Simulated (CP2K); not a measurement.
# N2O (nitrous oxide) at B3LYP/cc-pVTZ

What is the vertical ionisation energy of N2O (nitrous oxide) at B3LYP/cc-pVTZ? 

The results are computed with CP2K 2026.2.

3 further runs of the same task are left out: 2 that didn't finish, 1 set aside as unsound or not needed.

**What was measured.**

NIST CCCBDB quotes, for the gas: dipole moment 0.17 D.

How close the calculation comes is told below.

## 1. The molecule

The species is N2O (3 atoms), meant as a singlet with charge 0. SMILES: `N#[N+][O-]`. The coordinates come from a PBE0-D4/def2-TZVP relaxation.

Bond lengths: N1–N2 1.118 Å, N2–O3 1.174 Å. Angles: N1–N2–O3 180.0°.

## 2. A single-point energy at B3LYP/cc-pVTZ

The input, calc.inp:

```
&FORCE_EVAL
  METHOD QUICKSTEP
  &DFT
    BASIS_SET_FILE_NAME ./cc_pvtz.basis
    POTENTIAL_FILE_NAME POTENTIAL
    &QS
      METHOD GAPW
      EPS_DEFAULT 1.0E-10
    &END QS
    ! plane-wave cutoff in Ry
    &MGRID
      CUTOFF 280
      REL_CUTOFF 50
      NGRIDS 4
    &END MGRID
    &POISSON
      PERIODIC NONE
      POISSON_SOLVER MULTIPOLE
    &END POISSON
    ! self-consistent field
    &SCF
      SCF_GUESS ATOMIC
      EPS_SCF 1.0E-07
      MAX_SCF 100
      ADDED_MOS 3
      &DIAGONALIZATION
        ALGORITHM STANDARD
      &END DIAGONALIZATION
      &MIXING
        METHOD DIRECT_P_MIXING
        ALPHA 0.4
      &END MIXING
    &END SCF
    ! exchange and correlation
    &XC
      &XC_FUNCTIONAL
        &HYB_GGA_XC_B3LYP
        &END HYB_GGA_XC_B3LYP
      &END XC_FUNCTIONAL
      &HF
        FRACTION 0.2
        &SCREENING
          EPS_SCHWARZ 1.0E-10
        &END SCREENING
        &MEMORY
          MAX_MEMORY 1050
        &END MEMORY
      &END HF
    &END XC
    ! extra output
    &PRINT
      &MOMENTS
        PERIODIC F
        REFERENCE COM
        MAX_MOMENT 1
      &END MOMENTS
      &MO ON
        ENERGIES T
        OCCUPATION_NUMBERS T
        NDIGITS 6
        &EACH
          QS_SCF 0
        &END EACH
        ADD_LAST NUMERIC
      &END MO
      &LOWDIN ON
      &END LOWDIN
      &HIRSHFELD OFF
      &END HIRSHFELD
      &MO_MOLDEN ON
        NDIGITS 8
      &END MO_MOLDEN
    &END PRINT
  &END DFT
  ! structure
  &SUBSYS
    &CELL
      ABC 8 9 7.3
      PERIODIC NONE
    &END CELL
    &COORD
      N      3.484100     5.509550     3.480700
      N      3.987400     4.524750     3.645800
      O      4.515900     3.490450     3.819300
    &END COORD
    &KIND N
      BASIS_SET cc-pVTZ
      POTENTIAL ALL
      LEBEDEV_GRID 194
      RADIAL_GRID 100
    &END KIND
    &KIND O
      BASIS_SET cc-pVTZ
      POTENTIAL ALL
      LEBEDEV_GRID 194
      RADIAL_GRID 100
    &END KIND
  &END SUBSYS
&END FORCE_EVAL

&GLOBAL
  PROJECT_NAME calc
  RUN_TYPE ENERGY
  PRINT_LEVEL MEDIUM
&END GLOBAL
```

Run with:

```console
$ OMP_NUM_THREADS=1 cp2k.psmp -i calc.inp -o calc.out
```

The log of the run:

```text
CP2K| version string:                                       CP2K version 2026.2
[...]
 GLOBAL| Method name                                                        CP2K
[...]
 GLOBAL| Run type                                                         ENERGY
[...]
 DFT| Spin restricted Kohn-Sham (RKS) calculation                            RKS
 DFT| Multiplicity                                                             1
[...]
 DFT| Charge                                                                   0
[...]
 FUNCTIONAL| HYB_GGA_XC_B3LYP:
[...]
 QS| Method:                                                                GAPW
[...]
 QS| Density cutoff [a.u.]:                                                140.0
[...]
 QS| Relative density cutoff [a.u.]:                                        25.0
[...]
                             - Atoms:                                          3
[...]
                             - Spherical basis functions:                     90
[...]
 Number of electrons:                                                         22
[...]
     1 P_Mix/Diag. 0.40E+00    8.7     0.82256939      -185.4684511105 -1.85E+02
[...]
    17 DIIS/Diag.  0.19E-07    0.6     0.00000001      -184.7349760772 -2.84E-14
  *** SCF run converged in    17 steps ***
[...]
  Overlap energy of the core charge distribution:               0.00000565558986
  Self energy of the core charge distribution:               -168.50927371423774
  Core Hamiltonian energy:                                    -21.14478879258311
  Hartree energy:                                              33.78586087158694
  Exchange-correlation energy:                                 -6.78618358838957
  Hartree-Fock Exchange energy:                                -4.25896165227750
[...]
                     Mulliken Population Analysis
 #  Atom  Element  Kind  Atomic population                           Net charge
       1     N        1          7.143053                             -0.143053
       2     N        1          6.676254                              0.323746
       3     O        2          8.180693                             -0.180693
 # Total charge                             22.000000                  0.000000
[...]
  Dipole moment [Debye]
    X=  0.6435110E-02 Y= -0.1196342E-01 Z=  0.2092224E-02  Total=      0.0137445
 ENERGY| Total FORCE_EVAL ( QS ) energy [hartree]           -184.734976077171893
[...]
```

Wall time 19 s (1 thread of Arm Neoverse V2, shared host); peak memory 0.43 GiB.

## 3. The doublet cation, same level

The input, job.inp:

```
&GLOBAL
  PROJECT job
  RUN_TYPE ENERGY
  PRINT_LEVEL MEDIUM
&END GLOBAL
&FORCE_EVAL
  METHOD Quickstep
  &DFT
    BASIS_SET_FILE_NAME ./cc_pvtz.basis
    POTENTIAL_FILE_NAME POTENTIAL
    CHARGE 1
    MULTIPLICITY 2
    UKS T
    # Quickstep
    &QS
      METHOD GAPW
      EPS_DEFAULT 1.0E-10
    &END QS
    # plane-wave cutoff in Ry
    &MGRID
      CUTOFF 280
      REL_CUTOFF 50
      NGRIDS 4
    &END MGRID
    &POISSON
      PERIODIC NONE
      POISSON_SOLVER MULTIPOLE
    &END POISSON
    &SCF
      SCF_GUESS ATOMIC
      EPS_SCF 1.0E-06
      MAX_SCF 40
      &OT
        MINIMIZER CG
        PRECONDITIONER FULL_SINGLE_INVERSE
        LINESEARCH 3PNT
      &END OT
      &OUTER_SCF
        EPS_SCF 1.0E-06
        MAX_SCF 10
      &END OUTER_SCF
    &END SCF
    &XC
      &XC_FUNCTIONAL
        &HYB_GGA_XC_B3LYP
        &END HYB_GGA_XC_B3LYP
      &END XC_FUNCTIONAL
      &HF
        FRACTION 0.2
        &SCREENING
          EPS_SCHWARZ 1.0E-10
        &END SCREENING
        &MEMORY
          MAX_MEMORY 1050
        &END MEMORY
      &END HF
    &END XC
    &PRINT
      &MOMENTS
        PERIODIC F
        REFERENCE COM
        MAX_MOMENT 1
      &END MOMENTS
      &MO_CUBES
        NLUMO 3
        NHOMO -1
        WRITE_CUBE F
      &END MO_CUBES
      &LOWDIN ON
      &END LOWDIN
      &HIRSHFELD OFF
      &END HIRSHFELD
    &END PRINT
  &END DFT
  # atoms, cell and kinds
  &SUBSYS
    &CELL
      ABC 8 9 7.3
      PERIODIC NONE
    &END CELL
    &COORD
      N     -0.511700     1.001300    -0.167900
      N     -0.008400     0.016500    -0.002800
      O      0.520100    -1.017800     0.170700
    &END COORD
    &TOPOLOGY
      &CENTER_COORDINATES
      &END CENTER_COORDINATES
    &END TOPOLOGY
    &KIND N
      BASIS_SET cc-pVTZ
      POTENTIAL ALL
      LEBEDEV_GRID 194
      RADIAL_GRID 100
    &END KIND
    &KIND O
      BASIS_SET cc-pVTZ
      POTENTIAL ALL
      LEBEDEV_GRID 194
      RADIAL_GRID 100
    &END KIND
  &END SUBSYS
&END FORCE_EVAL
```

Run with:

```console
$ OMP_NUM_THREADS=1 cp2k.psmp -i job.inp > job.out 2>&1
```

The log of the run:

```text
CP2K| version string:                                       CP2K version 2026.2
[...]
 GLOBAL| Method name                                                        CP2K
[...]
 GLOBAL| Run type                                                         ENERGY
[...]
 DFT| Spin unrestricted (spin-polarized) Kohn-Sham calculation               UKS
 DFT| Multiplicity                                                             2
[...]
 DFT| Charge                                                                   1
[...]
 FUNCTIONAL| HYB_GGA_XC_B3LYP:
[...]
 QS| Method:                                                                GAPW
[...]
 QS| Density cutoff [a.u.]:                                                140.0
[...]
 QS| Relative density cutoff [a.u.]:                                        25.0
[...]
                             - Atoms:                                          3
[...]
                             - Spherical basis functions:                     90
[...]
 Number of electrons:                                                         11
[...]
     1 OT CG       0.64E-01    9.1     0.35631890      -157.1630084642 -1.57E+02
[...]
    21 OT CG       0.79E-02    1.1     0.00000091      -184.2612396470 -3.57E-11
  *** SCF run converged in    21 steps ***
[...]
  Overlap energy of the core charge distribution:               0.00000565558986
  Self energy of the core charge distribution:               -168.50927371423774
  Core Hamiltonian energy:                                    -21.71632940595097
  Hartree energy:                                              34.47891144948075
  Exchange-correlation energy:                                 -6.50112657546114
  Hartree-Fock Exchange energy:                                -4.19147061713225
[...]
                     Mulliken Population Analysis
 #  Atom  Element  Kind  Atomic population (alpha,beta) Net charge  Spin moment
       1     N        1         3.583815     3.160006     0.256179     0.423808
       2     N        1         3.183298     3.301372     0.515331    -0.118074
       3     O        2         4.232888     3.538622     0.228490     0.694266
 # Total charge and spin       11.000000    10.000000     1.000000     1.000000
[...]
  Dipole moment [Debye]
    X= -0.5003542E-01 Y=  0.1015971E+00 Z= -0.1618812E-01  Total=      0.1144009
[...]
 HOMO - LUMO gap [eV] :    2.991452
 ENERGY| Total FORCE_EVAL ( QS ) energy [hartree]           -184.261239647037399
[...]
```

It took 17 min on 1 thread of Arm Neoverse V2, shared host; peak memory 0.5 GiB.

## 4. Outcome

Level: B3LYP/cc-pVTZ.

| quantity | value |
| --- | --- |
| singlet N2O: total energy | -184.73498 Eh |
| singlet N2O: dipole moment | 0.01 D |
| singlet N2O: HOMO energy | -9.48 eV |
| singlet N2O: LUMO energy | -0.40 eV |
| singlet N2O: HOMO–LUMO gap | 9.08 eV |
| doublet cation: total energy | -184.26124 Eh |
| doublet cation: HOMO energy (highest over α and β) | -19.29 eV |
| doublet cation: LUMO energy (lowest over α and β) | -16.30 eV |
| doublet cation: ⟨S²⟩ | 0.768 |
| vertical ionisation energy (to the doublet cation) | 12.891 eV |

In words: The vertical ionisation energy comes to 12.89 eV (297 kcal/mol). −ε(HOMO) before ionisation, 9.48 eV, is 3.41 eV below this ionisation energy. At B3LYP/cc-pVTZ: The measured dipole moment is 0.17 D (NIST CCCBDB); the computed value is 0.16 D (92 %) too low.
